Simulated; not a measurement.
Question: CdS (zinc blende, space group No. 216) is relaxed with DFT-PBE with PAW potentials. What lattice parameters of the conventional cell result?

Answer: a = 5.927 Å.

Question: Is it a metal or does it have a gap at this level?

Answer: A gap of 1.04 eV, direct.

Measured, for comparison: gap (eV) 2.48 [0 K or low temperature; 4 K; as given in arXiv:1206.3780] against 1.04 (no spin–orbit coupling); a (Å) 5.832 [room temperature; as given in arXiv:1206.3780] against 5.927. The calculation is for a static lattice.

Space group F-43m (zinc blende). The PBE relaxation kept the symmetry of its start. Scalar-relativistic: spin–orbit coupling is off unless named, which matters more the heavier the elements.

Potentials: the later of the program's two PAW sets.
